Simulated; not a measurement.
# H2S with COS: superposition error and deformation, part 2 of 3

Gaussian basis. Earlier steps stand in the parts before.

### 13 CCSD(T)/def2-TZVPPD

The inputs:

a/in.yaml

```yaml
crystal:
  periodic: [false, false, false]
  atoms:
    - {symbol: S, position_ang: [-0.710303, -0.598545, -1.738905]}
    - {symbol: H, position_ang: [-0.363706, 0.696149, -1.683598]}
    - {symbol: H, position_ang: [0.562896, -0.988116, -1.903132]}
basis:
  gaussian: {orbitals: "def2-TZVPPD.json"}
correlation: {method: ccsd_t}
```

b/in.yaml

```yaml
crystal:
  periodic: [false, false, false]
  atoms:
    - {symbol: O, position_ang: [0.438202, 1.370971, 1.117833]}
    - {symbol: C, position_ang: [0.196950, 0.407652, 1.704285]}
    - {symbol: S, position_ang: [-0.124038, -0.888012, 2.503617]}
basis:
  gaussian: {orbitals: "def2-TZVPPD.json"}
correlation: {method: ccsd_t}
```

One command serves all of them, each in its own folder.

Command:

```console
$ dft run in.yaml --threads 4 --pin off --events-out ev --progress --plain --max-ram 9574MiB
```

Log of a, cut to the lines that bear on the results:

```text
Functional definition: HF
  name "HF"
  cite "Fock, Z. Phys. 61, 126 (1930) doi:10.1007/BF01340294"
  parent pbe
[...]
470 factors; integrals over basis functions are off by at most 1.1e-3 eV
[...]
mean field -10849.41062615 eV, -398.7084865164 hartree, gradient 4.3e-6 eV, S^2 0.000000; 0 other end points of the search recorded, 0 dependent functions left out
5 core orbitals not correlated: weight in the atoms' cores, before any rotation towards them, 1.000 or more for the frozen orbitals, at most 0.000 for the correlated occupied ones
reference -10849.41062615 eV, -398.7084865164 hartree; 4, 4 occupied and 76, 76 virtual orbitals, 470 factors
second order -5.23521675 eV of doubles, -0.00000000 eV of singles
cycle   1  -5.71324080 eV  change   -4.8e-1 eV  update   4.9e-2
[...]
cycle   8  -5.89256772 eV  change    3.7e-6 eV  update   7.4e-6
perturbative correction -0.22661444 eV, -0.0083279271 hartree
Total energy: -10855.52980831 eV, -398.9333623129 hartree
```

Output in b, cut to the lines that bear on the results:

```text
[... 4 set-up lines as earlier in the session ...]
[...]
781 factors; integrals over basis functions are off by at most 7.5e-4 eV
[...]
mean field -13887.07911360 eV, -510.3407444244 hartree, gradient 1.1e-6 eV, S^2 0.000000; 0 other end points of the search recorded, 0 dependent functions left out
7 core orbitals not correlated: weight in the atoms' cores, before any rotation towards them, 1.000 or more for the frozen orbitals, at most 0.000 for the correlated occupied ones
reference -13887.07911360 eV, -510.3407444244 hartree; 8, 8 occupied and 113, 113 virtual orbitals, 781 factors
second order -14.85887841 eV of doubles, -0.00000000 eV of singles
cycle   1  -14.34773570 eV  change    5.1e-1 eV  update   1.2e-1
[...]
cycle  10  -14.94503585 eV  change    5.9e-6 eV  update   9.1e-6
perturbative correction -0.85483984 eV, -0.0314147847 hartree
Total energy: -13902.87898929 eV, -510.9213791464 hartree
```

They took 0.4 s (a), 1.9 s (b) on 4 threads of Arm Neoverse V1, shared host.

### 14 Relaxing H2S alone

relax-a/in.yaml

```yaml
crystal:
  periodic: [false, false, false]
  atoms:
    - {symbol: S, position_ang: [-0.710303, -0.598545, -1.738905]}
    - {symbol: H, position_ang: [-0.363706, 0.696149, -1.683598]}
    - {symbol: H, position_ang: [0.562896, -0.988116, -1.903132]}
basis:
  gaussian: {orbitals: def2-TZVP}
hamiltonian: {xc: pbe0, dispersion: d4}
relax: {f_tol: 0.005, max_steps: 200}
```

Command:

```console
$ dft run in.yaml --threads 4 --pin off --events-out ev --progress --plain --max-ram 9574MiB
```

The program printed, cut to the lines that bear on the results:

```text
[... 5 set-up lines as earlier in the session ...]
[...]
359 factors; their error is unknown
[...]
mean field -10864.45046208 eV, -399.2611902925 hartree, gradient 4.9e-5 eV, S^2 0.000000; 0 other end points of the search recorded, 0 dependent functions left out
[...]
reference -10864.45047952 eV, -399.2611909333 hartree; 9, 9 occupied and 40, 40 virtual orbitals, 359 factors
Total energy: -10864.46265909 eV, -399.2616385243 hartree
Atom 0 at    -0.710168    -0.598503    -1.738916 Å, force     0.002066     0.000061    -0.000217 eV/Å
Atom 1 at    -0.363805     0.696214    -1.683583 Å, force    -0.000101    -0.000769    -0.000044 eV/Å
Atom 2 at     0.562860    -0.988223    -1.903136 Å, force    -0.001965     0.000708     0.000261 eV/Å
Dipole moment:     0.210909     0.117872    -0.014181 e Å
```

It took 0.5 s on 4 threads of Arm Neoverse V1, shared host.

Along the way:

```
step  energy from step 1 (eV)  largest force component (eV/Å)
   1                   0.0000                          0.0065
   2                   0.0000                          0.0021
```

Close pairs (by a distance rule), those that changed most:

```csv
bond,before (Å),after (Å),change (Å)
S1–H3,1.342,1.341,-0.000
S1–H2,1.341,1.341,-0.000
```

### 15 Relaxing COS alone

relax-b/in.yaml

```yaml
crystal:
  periodic: [false, false, false]
  atoms:
    - {symbol: O, position_ang: [0.438202, 1.370971, 1.117833]}
    - {symbol: C, position_ang: [0.196950, 0.407652, 1.704285]}
    - {symbol: S, position_ang: [-0.124038, -0.888012, 2.503617]}
basis:
  gaussian: {orbitals: def2-TZVP}
hamiltonian: {xc: pbe0, dispersion: d4}
relax: {f_tol: 0.005, max_steps: 200}
```

Command:

```console
$ dft run in.yaml --threads 4 --pin off --events-out ev --progress --plain --max-ram 9574MiB
```

The program printed, cut to the lines that bear on the results:

```text
[... 5 set-up lines as earlier in the session ...]
[...]
602 factors; their error is unknown
[...]
mean field -13914.20012517 eV, -511.3374232164 hartree, gradient 4.0e-5 eV, S^2 0.000000; 0 other end points of the search recorded, 0 dependent functions left out
[...]
reference -13914.20034527 eV, -511.3374313050 hartree; 15, 15 occupied and 84, 84 virtual orbitals, 602 factors
Total energy: -13914.23934321 eV, -511.3388644529 hartree
Atom 0 at     0.437459     1.370263     1.116556 Å, force    -0.000003     0.000002    -0.000010 eV/Å
Atom 1 at     0.198393     0.409490     1.706135 Å, force     0.000010     0.000019     0.000004 eV/Å
Atom 2 at    -0.124738    -0.889141     2.503044 Å, force    -0.000007    -0.000021     0.000006 eV/Å
Dipole moment:    -0.030341    -0.121937     0.074826 e Å
```

Wall time 3.1 s (4 threads of Arm Neoverse V1, shared host).

Step by step:

| step | energy from step 1 (eV) | largest force component (eV/Å) |
| --- | --- | --- |
| 1 | 0.0000 | 0.1577 |
| 2 | -0.0001 | 0.0605 |
| 3 | -0.0002 | 0.0273 |
| 4 | -0.0002 | 0.0090 |
| 5 | -0.0002 | 0.0000 |

Distances of close pairs at the start and the end, largest changes first:

| bond | before (Å) | after (Å) | change (Å) |
| --- | --- | --- | --- |
| C2–S3 | 1.556 | 1.558 | +0.002 |
| O1–C2 | 1.153 | 1.152 | -0.001 |

### 16 PBE-D4/def2-TZVPPD

free-a/in.yaml

```yaml
crystal:
  periodic: [false, false, false]
  atoms:
    - {symbol: S, position_ang: [-0.710168, -0.598503, -1.738916]}
    - {symbol: H, position_ang: [-0.363805, 0.696214, -1.683583]}
    - {symbol: H, position_ang: [0.562860, -0.988223, -1.903136]}
basis:
  gaussian: {orbitals: "def2-TZVPPD.json"}
hamiltonian: {xc: pbe, dispersion: d4}
```

free-b/in.yaml

```yaml
crystal:
  periodic: [false, false, false]
  atoms:
    - {symbol: O, position_ang: [0.437459, 1.370263, 1.116556]}
    - {symbol: C, position_ang: [0.198393, 0.409490, 1.706135]}
    - {symbol: S, position_ang: [-0.124738, -0.889141, 2.503044]}
basis:
  gaussian: {orbitals: "def2-TZVPPD.json"}
hamiltonian: {xc: pbe, dispersion: d4}
```

One command serves all of them, each in its own folder.

Command:

```console
$ dft run in.yaml --threads 4 --pin off --events-out ev --progress --plain --max-ram 9574MiB
```

Output in free-a, cut to the lines that bear on the results:

```text
[... 4 set-up lines as earlier in the session ...]
[...]
436 factors; their error is unknown
[...]
mean field -10863.58118018 eV, -399.2292447719 hartree, gradient 5.2e-5 eV, S^2 0.000000; 0 other end points of the search recorded, 0 dependent functions left out
reference -10863.58122993 eV, -399.2292466000 hartree; 9, 9 occupied and 76, 76 virtual orbitals, 436 factors
Total energy: -10863.59626678 eV, -399.2297991940 hartree
```

Output in free-b, cut to the lines that bear on the results:

```text
[... 4 set-up lines as earlier in the session ...]
[...]
676 factors; their error is unknown
[...]
mean field -13913.67741127 eV, -511.3182138350 hartree, gradient 4.9e-5 eV, S^2 0.000000; 0 other end points of the search recorded, 0 dependent functions left out
reference -13913.67746369 eV, -511.3182157611 hartree; 15, 15 occupied and 113, 113 virtual orbitals, 676 factors
Total energy: -13913.72470113 eV, -511.3199517052 hartree
```

They took 0.25 s (free-a), 0.5 s (free-b) on 4 threads of Arm Neoverse V1, shared host.

### 17 r2SCAN-D4/def2-TZVPPD

The same edit goes into each in.yaml of step 16 (free-a, free-b):

```diff
-hamiltonian: {xc: pbe, dispersion: d4}
+hamiltonian: {xc: r2scan, dispersion: d4}
```

One command serves all of them, each in its own folder.

Command:

```console
$ dft run in.yaml --threads 4 --pin off --events-out ev --progress --plain --max-ram 9574MiB
```

free-a printed, cut to the lines that bear on the results:

```text
[... 5 set-up lines as earlier in the session ...]
[...]
436 factors; their error is unknown
[...]
mean field -10867.55018407 eV, -399.3751029744 hartree, gradient 4.4e-5 eV, S^2 0.000000; 0 other end points of the search recorded, 0 dependent functions left out
reference -10867.55020084 eV, -399.3751035907 hartree; 9, 9 occupied and 76, 76 virtual orbitals, 436 factors
Total energy: -10867.55354913 eV, -399.3752266381 hartree
```

Output in free-b, cut to the lines that bear on the results:

```text
[... 5 set-up lines as earlier in the session ...]
[...]
676 factors; their error is unknown
[...]
mean field -13919.21845075 eV, -511.5218432800 hartree, gradient 6.3e-5 eV, S^2 0.000000; 0 other end points of the search recorded, 0 dependent functions left out
reference -13919.21846784 eV, -511.5218439079 hartree; 15, 15 occupied and 113, 113 virtual orbitals, 676 factors
Total energy: -13919.22863451 eV, -511.5222175262 hartree
```

They took 0.6 s (free-a), 1.2 s (free-b) on 4 threads of Arm Neoverse V1, shared host.

### 18 PBE0-D4/def2-TZVPPD

The same edit goes into each in.yaml of step 17 (free-a, free-b):

```diff
-hamiltonian: {xc: r2scan, dispersion: d4}
+hamiltonian: {xc: pbe0, dispersion: d4}
+output: {orbitals: {seedname: orbitals}}
```

One command serves all of them, each in its own folder.

Command:

```console
$ dft run in.yaml --threads 4 --pin off --events-out ev --progress --plain --max-ram 9574MiB
```

free-a printed, cut to the lines that bear on the results:

```text
[... 5 set-up lines as earlier in the session ...]
[...]
474 factors; their error is unknown
[...]
mean field -10864.51342414 eV, -399.2635041055 hartree, gradient 6.9e-6 eV, S^2 0.000000; 0 other end points of the search recorded, 0 dependent functions left out
reference -10864.51345924 eV, -399.2635053955 hartree; 9, 9 occupied and 76, 76 virtual orbitals, 474 factors
Total energy: -10864.52563882 eV, -399.2639529865 hartree
```

Output in free-b, cut to the lines that bear on the results:

```text
[... 5 set-up lines as earlier in the session ...]
[...]
714 factors; their error is unknown
[...]
mean field -13914.21962482 eV, -511.3381398153 hartree, gradient 1.8e-5 eV, S^2 0.000000; 0 other end points of the search recorded, 0 dependent functions left out
reference -13914.21966185 eV, -511.3381411761 hartree; 15, 15 occupied and 113, 113 virtual orbitals, 714 factors
Total energy: -13914.25865979 eV, -511.3395743239 hartree
```

They took 0.3 s (free-a), 0.65 s (free-b) on 4 threads of Arm Neoverse V1, shared host.

### 19 B3LYP-D4/def2-TZVPPD

The same edit goes into each in.yaml of step 18 (free-a, free-b):

```diff
-hamiltonian: {xc: pbe0, dispersion: d4}
-output: {orbitals: {seedname: orbitals}}
+hamiltonian: {xc: {name: B3LYP}, dispersion: d4}
```

Each run has its own folder and the same command.

Command:

```console
$ dft run in.yaml --threads 4 --pin off --events-out ev --progress --plain --max-ram 9574MiB
```

Log of free-a, cut to the lines that bear on the results:

```text
[... 6 set-up lines as earlier in the session ...]
[...]
462 factors; their error is unknown
[...]
mean field -10868.98951155 eV, -399.4279972838 hartree, gradient 8.8e-6 eV, S^2 0.000000; 0 other end points of the search recorded, 0 dependent functions left out
reference -10868.98972632 eV, -399.4280051763 hartree; 9, 9 occupied and 76, 76 virtual orbitals, 462 factors
Total energy: -10869.01416163 eV, -399.4289031573 hartree
```

Log of free-b, cut to the lines that bear on the results:

```text
[... 6 set-up lines as earlier in the session ...]
[...]
702 factors; their error is unknown
[...]
mean field -13921.89586190 eV, -511.6202363249 hartree, gradient 2.8e-5 eV, S^2 0.000000; 0 other end points of the search recorded, 0 dependent functions left out
reference -13921.89609450 eV, -511.6202448727 hartree; 15, 15 occupied and 113, 113 virtual orbitals, 702 factors
Total energy: -13921.97402166 eV, -511.6231086432 hartree
```

They took 0.3 s (free-a), 0.75 s (free-b) on 4 threads of Arm Neoverse V1, shared host.

### 20 wB97X-V/def2-TZVPPD

The same edit goes into each in.yaml of step 19 (free-a, free-b):

```diff
-hamiltonian: {xc: {name: B3LYP}, dispersion: d4}
+hamiltonian: {xc: {name: wB97X-V}}
```

Each run has its own folder and the same command.

Command:

```console
$ dft run in.yaml --threads 4 --pin off --events-out ev --progress --plain --max-ram 9574MiB
```

free-a printed, cut to the lines that bear on the results:

```text
[... 5 set-up lines as earlier in the session ...]
[...]
      + integral(e_c_pw_opposite_spin*poly(b97_u_opposite, cos0, cos1)) + vv10(b, c)
457 factors; their error is unknown
112 factors; integrals over basis functions are off by at most 4.1e-5 eV
[...]
mean field -10866.69280342 eV, -399.3435948168 hartree, gradient 1.5e-5 eV, S^2 0.000000; 0 other end points of the search recorded, 0 dependent functions left out
reference -10866.69280121 eV, -399.3435947354 hartree; 9, 9 occupied and 76, 76 virtual orbitals, 457 factors
Total energy: -10866.69280121 eV, -399.3435947354 hartree
```

Output in free-b, cut to the lines that bear on the results:

```text
[... 5 set-up lines as earlier in the session ...]
[...]
      + integral(e_c_pw_opposite_spin*poly(b97_u_opposite, cos0, cos1)) + vv10(b, c)
697 factors; their error is unknown
158 factors; integrals over basis functions are off by at most 1.3e-4 eV
[...]
mean field -13918.58728369 eV, -511.4986483184 hartree, gradient 7.2e-5 eV, S^2 0.000000; 0 other end points of the search recorded, 0 dependent functions left out
reference -13918.58728134 eV, -511.4986482319 hartree; 15, 15 occupied and 113, 113 virtual orbitals, 697 factors
Total energy: -13918.58728134 eV, -511.4986482319 hartree
```

Times: 0.75 s (free-a), 1.6 s (free-b) on 4 threads of Arm Neoverse V1, shared host.

### 21 wB97M-V/def2-TZVPPD

The same edit goes into each in.yaml of step 20 (free-a, free-b):

```diff
-hamiltonian: {xc: {name: wB97X-V}}
+hamiltonian: {xc: {name: wB97M-V}}
```

Each run has its own folder and the same command.

Command:

```console
$ dft run in.yaml --threads 4 --pin off --events-out ev --progress --plain --max-ram 9574MiB
```

Output in free-a, cut to the lines that bear on the results:

```text
[... 5 set-up lines as earlier in the session ...]
  # Of w^i u^j: cxij and so on, Table III.
[...]
  gx(w, u) = 1 - cx + cx01*u + cx10*w
[...]
      + integral(e_c_pw_mod_opposite_spin*gos(b97_w_opposite, b97_u_opposite)) + vv10(b, c)
436 factors; their error is unknown
112 factors; integrals over basis functions are off by at most 4.1e-5 eV
[...]
mean field -10867.54431980 eV, -399.3748874666 hartree, gradient 1.6e-5 eV, S^2 0.000000; 0 other end points of the search recorded, 0 dependent functions left out
reference -10867.54437888 eV, -399.3748896375 hartree; 9, 9 occupied and 76, 76 virtual orbitals, 436 factors
Total energy: -10867.54437888 eV, -399.3748896375 hartree
```

free-b printed, cut to the lines that bear on the results:

```text
[... 5 set-up lines as earlier in the session ...]
  # Of w^i u^j: cxij and so on, Table III.
[...]
  gx(w, u) = 1 - cx + cx01*u + cx10*w
[...]
      + integral(e_c_pw_mod_opposite_spin*gos(b97_w_opposite, b97_u_opposite)) + vv10(b, c)
676 factors; their error is unknown
158 factors; integrals over basis functions are off by at most 1.3e-4 eV
[...]
mean field -13920.07879058 eV, -511.5534601857 hartree, gradient 6.4e-5 eV, S^2 0.000000; 0 other end points of the search recorded, 0 dependent functions left out
reference -13920.07885415 eV, -511.5534625218 hartree; 15, 15 occupied and 113, 113 virtual orbitals, 676 factors
Total energy: -13920.07885415 eV, -511.5534625218 hartree
```

Wall times: 0.85 s (free-a), 2 s (free-b) on 4 threads of Arm Neoverse V1, shared host.

### 22 B2PLYP/def2-TZVPPD

The same edit goes into each in.yaml of step 21 (free-a, free-b):

```diff
-hamiltonian: {xc: {name: wB97M-V}}
+hamiltonian: {xc: {name: B2PLYP}}
```

One command serves all of them, each in its own folder.

Command:

```console
$ dft run in.yaml --threads 4 --pin off --events-out ev --progress --plain --max-ram 9574MiB
```

Output in free-a, cut to the lines that bear on the results:

```text
[... 5 set-up lines as earlier in the session ...]
[...]
471 factors; integrals over basis functions are off by at most 1.1e-3 eV
[...]
mean field -10863.12943056 eV, -399.2126432796 hartree, gradient 3.8e-6 eV, S^2 0.000000; 0 other end points of the search recorded, 0 dependent functions left out
5 core orbitals not correlated: weight in the atoms' cores, before any rotation towards them, 1.000 or more for the frozen orbitals, at most 0.000 for the correlated occupied ones
reference -10863.12956170 eV, -399.2126480990 hartree; 4, 4 occupied and 76, 76 virtual orbitals, 471 factors
second order -6.41021253 eV of doubles, -0.00000000 eV of singles
Total energy: -10864.86031909 eV, -399.2762522596 hartree
```

free-b printed, cut to the lines that bear on the results:

```text
[... 5 set-up lines as earlier in the session ...]
[...]
781 factors; integrals over basis functions are off by at most 1.0e-3 eV
[...]
mean field -13911.02343478 eV, -511.2206819980 hartree, gradient 2.6e-6 eV, S^2 0.000000; 0 other end points of the search recorded, 0 dependent functions left out
7 core orbitals not correlated: weight in the atoms' cores, before any rotation towards them, 1.000 or more for the frozen orbitals, at most 0.000 for the correlated occupied ones
reference -13911.02357723 eV, -511.2206872329 hartree; 8, 8 occupied and 113, 113 virtual orbitals, 781 factors
second order -18.52045863 eV of doubles, -0.00000000 eV of singles
Total energy: -13916.02410106 eV, -511.4044530942 hartree
```

Wall times: 0.4 s (free-a), 1.1 s (free-b) on 4 threads of Arm Neoverse V1, shared host.

### 23 BLYP-D4/def2-TZVPPD

The same edit goes into each in.yaml of step 22 (free-a, free-b):

```diff
-hamiltonian: {xc: {name: B2PLYP}}
+hamiltonian: {xc: {name: BLYP}, dispersion: d4}
```

One command serves all of them, each in its own folder.

Command:

```console
$ dft run in.yaml --threads 4 --pin off --events-out ev --progress --plain --max-ram 9574MiB
```

Log of free-a, cut to the lines that bear on the results:

```text
[... 4 set-up lines as earlier in the session ...]
[...]
436 factors; their error is unknown
[...]
mean field -10868.25266790 eV, -399.4009187791 hartree, gradient 2.7e-5 eV, S^2 0.000000; 0 other end points of the search recorded, 0 dependent functions left out
reference -10868.25295668 eV, -399.4009293915 hartree; 9, 9 occupied and 76, 76 virtual orbitals, 436 factors
Total energy: -10868.28864890 eV, -399.4022410565 hartree
```

Log of free-b, cut to the lines that bear on the results:

```text
[... 4 set-up lines as earlier in the session ...]
[...]
676 factors; their error is unknown
[...]
mean field -13921.24316900 eV, -511.5962503034 hartree, gradient 2.4e-5 eV, S^2 0.000000; 0 other end points of the search recorded, 0 dependent functions left out
reference -13921.24348053 eV, -511.5962617516 hartree; 15, 15 occupied and 113, 113 virtual orbitals, 676 factors
Total energy: -13921.35212621 eV, -511.6002544068 hartree
```

Times: 0.3 s (free-a), 0.6 s (free-b) on 4 threads of Arm Neoverse V1, shared host.

### 24 revPBE-D4/def2-TZVPPD

Each input of step 23 (free-a, free-b) changes in the same lines:

```diff
-hamiltonian: {xc: {name: BLYP}, dispersion: d4}
+hamiltonian: {xc: {name: revPBE}, dispersion: d4}
```

Each run has its own folder and the same command.

Command:

```console
$ dft run in.yaml --threads 4 --pin off --events-out ev --progress --plain --max-ram 9574MiB
```

free-a printed, cut to the lines that bear on the results:

```text
[... 4 set-up lines as earlier in the session ...]
[...]
436 factors; their error is unknown
[...]
mean field -10866.46106142 eV, -399.3350784552 hartree, gradient 6.0e-5 eV, S^2 0.000000; 0 other end points of the search recorded, 0 dependent functions left out
reference -10866.46112440 eV, -399.3350807696 hartree; 9, 9 occupied and 76, 76 virtual orbitals, 436 factors
Total energy: -10866.52140521 eV, -399.3372960487 hartree
```

Log of free-b, cut to the lines that bear on the results:

```text
[... 4 set-up lines as earlier in the session ...]
[...]
676 factors; their error is unknown
[...]
mean field -13918.83175271 eV, -511.5076323891 hartree, gradient 5.6e-5 eV, S^2 0.000000; 0 other end points of the search recorded, 0 dependent functions left out
reference -13918.83181838 eV, -511.5076348023 hartree; 15, 15 occupied and 113, 113 virtual orbitals, 676 factors
Total energy: -13918.98699556 eV, -511.5133374587 hartree
```

They took 0.25 s (free-a), 0.5 s (free-b) on 4 threads of Arm Neoverse V1, shared host.

(Continued in part 3 of 3.)
